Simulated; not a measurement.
With DFT-PBE with PAW potentials, CoS₂ in the cubic phase (Pa-3; Co on 4a, S on 8c) relaxes to a = 5.508 Å. Co has 6 nearest neighbours from 2.31 Å (octahedral); S has 4 nearest neighbours from 2.15 Å (tetrahedral). Against the elements it lies at -0.37 eV/atom, with no fitted shifts.

Electronic character: metallic (no gap). The magnetic state found is ferromagnetic. The net moment is 0.33 μB per atom.

Measured, for comparison: ΔH_f (eV/atom) -0.53 [room temperature; 298 K; as given in Amanda Wang, Ryan Kingsbury, Matthew McDermott et al., Scientific Reports (2021), doi:10.1038/s41598-021-94550-5] against -0.37. The calculation is for a static lattice.

The first step of the workflow began from a Materials Project structure, measured or hypothetical; the Crystallography Open Database files this formula in space group No. 205, but the cells were not matched. Whether it is the stable phase at ambient conditions was not checked. Symmetry was held in the PBE relaxation; whether a distortion lowers the energy is not shown. The final state is ferromagnetic, chosen from 2 collinear starts compared on coarse meshes (ties went to the first, and starts can fall back to one state), not a proven ground state. No Hubbard U is applied. The compound may be a true metal, but semilocal functionals without U, or a wrong spin order, can also close a gap. The references are the lowest solids computed at this level, not always the standard phases.

Potentials: the earlier of the program's two PAW sets.
